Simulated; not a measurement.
In PBE in a plane-wave PAW code, Sn in the diamond structure (Fd-3m) relaxes to a = 6.656 Å. Sn has 4 nearest neighbours from 2.88 Å (tetrahedral).

Electronic character: metallic (no gap). Gap from PBE with spin–orbit coupling: none (metallic).

The bulk modulus is 356 kbar. The relaxed-ion elastic constants in GPa are C11 = 54.7, C12 = 26.1, C44 = 24.7. The elastic constants imply a Debye temperature near 192 K. The phonon dispersion is stable (no imaginary branch). The highest mode at Γ lies at 172 cm⁻¹.

Measured, for comparison: gap (eV) 0.00 [temperature not stated; as given in arXiv:1807.05623] against 0.00 (0.00 with spin–orbit coupling); a (Å) 6.477 [static lattice; 0 K; as given in Daniel Mejia-Rodriguez, S. B. Trickey, Physical review. B. (2018), arXiv:1807.09216] against 6.656; B₀ (GPa) 42.8 [static lattice; 0 K; as given in Daniel Mejia-Rodriguez, S. B. Trickey, Physical review. B. (2018), arXiv:1807.09216] against 35.6. The calculation is for a static lattice.

This is a known low-temperature phase of the composition, computed here at zero pressure and temperature. The PBE relaxation kept the symmetry of its start. The volume moved by 30 % from the start of the relaxation. As this level gives no gap, shear constants depend on the k-mesh and smearing (Fermi–Dirac, 0.1 eV here). As this level gives no gap, phonon frequencies hold no LO–TO term and depend on the k-mesh and smearing (Fermi–Dirac, 0.1 eV here). Spin–orbit coupling is left out wherever it is not named.

Potentials: the later of the program's two PAW sets.
